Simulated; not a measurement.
With LDA (plane waves, PAW), KBr in the rock salt structure (Fm-3m) relaxes to a = 6.372 Å. K has 6 nearest neighbours from 3.19 Å (octahedral); Br has 6 nearest neighbours from 3.19 Å (octahedral). Against the elements it lies at -1.77 eV/atom, with no fitted shifts.

The Kohn–Sham gap is 4.32 eV (direct). The valence maximum lies at Γ and the conduction minimum at Γ. Electrons at the band edge weigh 0.34 mₑ (isotropic).

An equation-of-state fit gives a bulk modulus of 20.3 GPa. The relaxed-ion elastic constants in GPa are C11 = 50.3, C12 = 5.3, C44 = 5.1. The elastic constants imply a Debye temperature near 186 K. Perturbation theory gives ε∞ = 2.76. Letting the ions move raises it to ε0 = 4.84. Born charges are K +1.10, Br -1.10 e. The phonon dispersion is stable (no imaginary branch). Without the LO–TO term the highest mode at Γ lies at 130 cm⁻¹.

Measured, for comparison: gap (eV) 7.40 [temperature not stated; as given in arXiv:cond-mat/9809176] against 4.32 (no spin–orbit coupling); a (Å) 6.541 [0 K or low temperature; as given in Klaus Doll, Hermann Stoll, Physical review. B, Condensed matter (1998), arXiv:cond-mat/9801031] against 6.372; B₀ (GPa) 17.9 [0 K or low temperature; 0 K; as given in Klaus Doll, Hermann Stoll, Physical review. B, Condensed matter (1998), arXiv:cond-mat/9801031] against 20.3. The calculation is for a static lattice.

The LDA relaxation kept the symmetry of its start. The references are the lowest solids computed at this level, not always the standard phases. Scalar-relativistic: spin–orbit coupling is off unless named, which matters more the heavier the elements.

Potentials: the later of the program's two PAW sets.
